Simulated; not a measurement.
# CH2B (doublet): trial inputs and their diagnosis at a displaced geometry (v1)

4 inputs are run for CH2B (doublet) as typed; the log has to tell whether the result can be used and what must change.

Program: an electronic-structure code, Gaussian basis. Level of theory: the settings change from run to run. These are calculated values, not measurements.

13 further runs of the same task are left out: 2 that didn't finish, 11 set aside as unsound or not needed. Runs told in other sessions of the task aren't counted.

### Step 1. The system

The geometry is a PBE0/def2-TZVP stationary point (not a proven minimum) with its atoms shifted at random (size 0.040 Å).

4 atoms, charge 0, spin multiplicity 2.

Atoms are counted from 1 here; the program's logs count them from 0.

Bond lengths: B1–C2 1.361 Å, B1–H3 1.121 Å, C2–H4 1.084 Å. Angles: C2–B1–H3 177.2°, B1–C2–H4 177.1°.

### Step 2. Input 1

Contents of in.yaml:

```yaml
crystal:
  periodic: [false, false, false]
  atoms:
    - {symbol: B, position_ang: [0.002337, -0.001845, 0.671532]}
    - {symbol: C, position_ang: [0.001504, -0.017987, -0.689667]}
    - {symbol: H, position_ang: [0.049468, 0.041323, 1.790226]}
    - {symbol: H, position_ang: [-0.053309, -0.021491, -1.772090]}
basis:
  gaussian: {orbitals: cc-pVDZ}
magnetization: {spin_polarized: false, initial_magnetization: 1}
hamiltonian: {pseudopotentials: {relativity: none}}
correlation: {active_space: {window: {electrons: 1, orbitals: 2}, states: [{multiplicity: 2, weights: [0.5, 1, 1]}]}}
output: {forces: true}
```

Command:

```console
dft run in.yaml --threads 1 --pin off --events-out ev --progress --plain --max-ram 2393MiB
```

Log:

```text
Functional definition: HF
  name "HF"
  cite "Fock, Z. Phys. 61, 126 (1930) doi:10.1007/BF01340294"
  parent pbe
  exchange = exact_x
  correlation = 0
659 factors; integrals over basis functions are off by at most 1.4e-7 eV
mean field evaluation 1: about -1729.5443 eV, gradient 1.7e1 eV
mean field evaluation 2: about -1729.5457 eV, gradient 1.7e1 eV
mean field evaluation 4: about -1730.5489 eV, gradient 2.6e0 eV
mean field evaluation 8: about -1730.5749 eV, gradient 1.8e-3 eV
mean field evaluation 16: about -1730.5749 eV, gradient 1.0e-3 eV
mean field evaluation 32: about -1730.5745 eV, gradient 1.7e-2 eV
mean field evaluation 64: about -1730.5652 eV, gradient 1.2e0 eV
mean field -1730.57489586 eV, -63.5974543970 hartree, gradient 1.9e-10 eV, S^2 0.750000; 4 other end points of the search recorded, 0 dependent functions left out
reference -1730.57489586 eV, -63.5974543970 hartree; 7, 6 occupied and 31, 32 virtual orbitals, 659 factors
Error: 3 states are sought, and the space of determinants holds 2 states of this symmetry and spin
```

It took 0.81 s on 1 thread of Arm Neoverse V1, shared host.

**Diagnosis.** The run stopped with an error. It says: «3 states are sought, and the space of determinants holds 2 states of this symmetry and spin». Cure: ask for fewer states or enlarge the space.

### Step 3. Input 2

Contents of in.yaml:

```yaml
crystal:
  periodic: [false, false, false]
  atoms:
    - {symbol: B, position_ang: [0.002337, -0.001845, 0.671532]}
    - {symbol: C, position_ang: [0.001504, -0.017987, -0.689667]}
    - {symbol: H, position_ang: [0.049468, 0.041323, 1.790226]}
    - {symbol: H, position_ang: [-0.053309, -0.021491, -1.772090]}
basis:
  gaussian: {orbitals: "6-31G*"}
magnetization: {spin_polarized: false, initial_magnetization: 1}
correlation: {method: ccsd_t, frozen_orbitals: {B: 0}}
```

Same command.

Log:

```text
Functional definition: HF
  name "HF"
  cite "Fock, Z. Phys. 61, 126 (1930) doi:10.1007/BF01340294"
  parent pbe
  exchange = exact_x
  correlation = 0
Error: "frozen_orbitals" has no count for C
```

Run time: 0.03 s. Hardware: 1 thread of Arm Neoverse V1, shared host.

**Diagnosis.** The run was refused. The frozen-orbital counts are incomplete or too large. To mend it, leave frozen_orbitals out, or give each element a count that its core has.

### Step 4. Input 3

Contents of in.yaml:

```yaml
crystal:
  periodic: [false, false, false]
  atoms:
    - {symbol: B, position_ang: [0.002337, -0.001845, 0.671532]}
    - {symbol: C, position_ang: [0.001504, -0.017987, -0.689667]}
    - {symbol: H, position_ang: [0.049468, 0.041323, 1.790226]}
    - {symbol: H, position_ang: [-0.053309, -0.021491, -1.772090]}
basis:
  gaussian: {orbitals: cc-pVDZ, fitting: {mean_field: def2-universal-jkfit}}
magnetization: {spin_polarized: false, initial_magnetization: 1}
correlation: {active_space: {window: {electrons: 40, orbitals: 30}}}
accuracy: high
```

Launched as before.

Log:

```text
Functional definition: HF
  name "HF"
  cite "Fock, Z. Phys. 61, 126 (1930) doi:10.1007/BF01340294"
  parent pbe
  exchange = exact_x
  correlation = 0
186 factors; integrals over basis functions are off by at most 2.1e-1 eV
mean field evaluation 1: about -1729.5452 eV, gradient 1.7e1 eV
mean field evaluation 2: about -1730.4128 eV, gradient 6.5e0 eV
mean field evaluation 4: about -1730.5723 eV, gradient 3.3e-1 eV
mean field evaluation 8: about -1730.5745 eV, gradient 1.5e-4 eV
mean field evaluation 16: about -1730.5740 eV, gradient 2.9e-1 eV
mean field evaluation 32: about -1730.5745 eV, gradient 1.1e-3 eV
mean field -1730.57452211 eV, -63.5974406619 hartree, gradient 2.7e-8 eV, S^2 0.750000; 4 other end points of the search recorded, 0 dependent functions left out
reference -1730.57452211 eV, -63.5974406619 hartree; 7, 6 occupied and 31, 32 virtual orbitals, 186 factors
Error: 40 electrons in 30 orbitals form no window around the highest filled level of the reference
```

Wall time 0.36 s (1 thread of Arm Neoverse V1, shared host).

**Diagnosis.** The run stopped with an error. The active window can't be built from these electrons and orbitals. To mend it, choose counts that fit the spin, the electrons and the basis.

### Step 5. Input 4

Contents of in.yaml:

```yaml
crystal:
  periodic: [false, false, false]
  atoms:
    - {symbol: B, position_ang: [0.301504, 0.032013, -0.689667]}
    - {symbol: C, position_ang: [0.001504, -0.017987, -0.689667]}
    - {symbol: H, position_ang: [0.049468, 0.041323, 1.790226]}
    - {symbol: H, position_ang: [-0.053309, -0.021491, -1.772090]}
basis:
  gaussian: {orbitals: cc-pVDZ}
magnetization: {spin_polarized: true, initial_magnetization: 1}
correlation: {method: bccd, electrons: all}
accuracy: high
scf: {lower_state_search: off}
```

The command is unchanged.

Log:

```text
Functional definition: HF
  name "HF"
  cite "Fock, Z. Phys. 61, 126 (1930) doi:10.1007/BF01340294"
  parent pbe
  exchange = exact_x
  correlation = 0
these checks for a lower state are left out or cut short: stability, starts, cluster_reference, orbital_swaps, neighbouring_geometries, increment
739 factors; integrals over basis functions are off by at most 2.6e-9 eV
mean field evaluation 1: about -1342.9177 eV, gradient 3.1e1 eV
mean field evaluation 2: about -1342.9322 eV, gradient 3.1e1 eV
mean field evaluation 4: about -1348.0198 eV, gradient 1.8e0 eV
mean field evaluation 8: about -1348.1402 eV, gradient 2.2e-1 eV
mean field evaluation 16: about -1348.1402 eV, gradient 2.7e-3 eV
mean field -1348.67506809 eV, -49.5628945876 hartree, gradient 2.3e-8 eV, S^2 1.718688; 0 other end points of the search recorded, 0 dependent functions left out
reference -1348.67506809 eV, -49.5628945876 hartree; 7, 6 occupied and 31, 32 virtual orbitals, 739 factors
second order -3.11297519 eV of doubles, -0.00000000 eV of singles
cycle   1  -3.41923434 eV  change   -3.1e-1 eV  update   3.6e-2
cycle   2  -3.51786014 eV  change   -9.9e-2 eV  update   2.1e-2
cycle   3  -3.52713552 eV  change   -9.3e-3 eV  update   1.8e-2
cycle   4  -3.56881420 eV  change   -4.2e-2 eV  update   1.8e-2
cycle   5  -3.61096004 eV  change   -4.2e-2 eV  update   1.6e-2
cycle   6  -3.58459546 eV  change    2.6e-2 eV  update   1.5e-2
cycle   7  -3.61533261 eV  change   -3.1e-2 eV  update   1.2e-2
cycle   8  -3.71204725 eV  change   -9.7e-2 eV  update   1.1e-2
cycle   9  -3.73183439 eV  change   -2.0e-2 eV  update   1.3e-2
cycle  10  -3.57562147 eV  change    1.6e-1 eV  update   1.5e-2
cycle  11  -3.60522534 eV  change   -3.0e-2 eV  update   1.1e-2
cycle  12  -3.58961660 eV  change    1.6e-2 eV  update   8.9e-3
cycle  13  -3.58206711 eV  change    7.5e-3 eV  update   8.9e-3
cycle  14  -3.59136416 eV  change   -9.3e-3 eV  update   9.8e-3
cycle  15  -3.59121050 eV  change    1.5e-4 eV  update   8.6e-3
cycle  16  -3.66224995 eV  change   -7.1e-2 eV  update   8.7e-3
cycle  17  -3.66962056 eV  change   -7.4e-3 eV  update   6.8e-3
cycle  18  -3.70335099 eV  change   -3.4e-2 eV  update   5.9e-3
cycle  19  -3.65709159 eV  change    4.6e-2 eV  update   6.3e-3
cycle  20  -3.68014500 eV  change   -2.3e-2 eV  update   4.9e-3
cycle  21  -3.67876570 eV  change    1.4e-3 eV  update   1.7e-3
cycle  22  -3.66912792 eV  change    9.6e-3 eV  update   1.6e-3
cycle  23  -3.67990494 eV  change   -1.1e-2 eV  update   2.8e-3
cycle  24  -3.67850347 eV  change    1.4e-3 eV  update   9.6e-4
cycle  25  -3.68211429 eV  change   -3.6e-3 eV  update   1.5e-3
cycle  26  -3.68573110 eV  change   -3.6e-3 eV  update   4.4e-4
cycle  27  -3.68488855 eV  change    8.4e-4 eV  update   7.3e-4
cycle  28  -3.68360214 eV  change    1.3e-3 eV  update   4.6e-4
cycle  29  -3.68316270 eV  change    4.4e-4 eV  update   1.4e-4
cycle  30  -3.68320349 eV  change   -4.1e-5 eV  update   3.8e-5
cycle  31  -3.68315314 eV  change    5.0e-5 eV  update   2.6e-5
cycle  32  -3.68313531 eV  change    1.8e-5 eV  update   9.4e-6
cycle  33  -3.68314833 eV  change   -1.3e-5 eV  update   6.6e-6
cycle  34  -3.68314979 eV  change   -1.5e-6 eV  update   4.8e-6
cycle  35  -3.68314938 eV  change    4.1e-7 eV  update   4.2e-6
cycle  36  -3.68314875 eV  change    6.3e-7 eV  update   3.6e-6
cycle  37  -3.68314884 eV  change   -9.8e-8 eV  update   3.0e-6
cycle  38  -3.68314833 eV  change    5.2e-7 eV  update   2.1e-6
cycle  39  -3.68314810 eV  change    2.2e-7 eV  update   9.4e-7
cycle  40  -3.68314807 eV  change    3.4e-8 eV  update   5.9e-7
cycle  41  -3.68314807 eV  change   -4.5e-9 eV  update   3.0e-7
cycle  42  -3.68314791 eV  change    1.7e-7 eV  update   1.4e-7
cycle  43  -3.68314786 eV  change    5.3e-8 eV  update   6.9e-8
cycle  44  -3.68314788 eV  change   -2.7e-8 eV  update   3.9e-8
cycle  45  -3.68314790 eV  change   -1.9e-8 eV  update   1.8e-8
cycle  46  -3.68314790 eV  change   3.4e-10 eV  update   1.2e-8
cycle  47  -3.68314790 eV  change    4.3e-9 eV  update   9.0e-9
cycle  48  -3.68314790 eV  change    1.4e-9 eV  update   7.3e-9
cycle  49  -3.68314790 eV  change   4.8e-11 eV  update   6.5e-9
cycle  50  -3.68314790 eV  change  -7.6e-10 eV  update   6.2e-9
cycle  51  -3.68314790 eV  change   -1.9e-9 eV  update   5.8e-9
cycle  52  -3.68314790 eV  change   -2.0e-9 eV  update   5.3e-9
cycle  53  -3.68314790 eV  change  -2.5e-10 eV  update   4.8e-9
cycle  54  -3.68314790 eV  change    1.9e-9 eV  update   4.0e-9
cycle  55  -3.68314790 eV  change    1.9e-9 eV  update   3.4e-9
cycle  56  -3.68314790 eV  change  -2.7e-10 eV  update   2.6e-9
cycle  57  -3.68314790 eV  change  -6.8e-10 eV  update   1.9e-9
cycle  58  -3.68314790 eV  change  -2.2e-11 eV  update   1.6e-9
cycle  59  -3.68314790 eV  change   3.9e-10 eV  update   1.5e-9
cycle  60  -3.68314790 eV  change   3.2e-10 eV  update   1.3e-9
cycle  61  -3.68314790 eV  change  -8.5e-11 eV  update   1.0e-9
cycle  62  -3.68314790 eV  change  -3.8e-10 eV  update  8.1e-10
Total energy: -1352.35821599 eV, -49.6982477763 hartree
Checks for a lower state left out: stability, starts, cluster_reference, orbital_swaps, neighbouring_geometries, increment
```

Wall time 8 s (1 thread of Arm Neoverse V1, shared host).

**Diagnosis.** The run converged, which proves nothing about the input. One atom lies on top of another. The shortest distance is 0.30 Å, against 1.08 Å in the geometry of step 1. Its energy belongs to another geometry. Fix: restore its position.

### Step 6. Summary

```tsv
input	level	ended	cause	time
1	CASSCF(1,2)/cc-pVDZ	stopped by an error	3 states are sought, and the space of determinants holds 2 states of this symmetry and spin	0.81 s
2	CCSD(T) on ROHF/6-31G*	refused	the frozen-orbital counts are incomplete or too large	0.03 s
3	CASSCF(40,30)/cc-pVDZ	stopped by an error	the active window can't be built from these electrons and orbitals	0.36 s
4	BCCD on UHF/cc-pVDZ	converged	one atom lies on top of another	8 s
```

2 stopped by an error, 1 refused, 1 converged. The input that converges on a wrong geometry or spin is the dangerous one: no error points at it, so geometry and ⟨S²⟩ have to be checked.
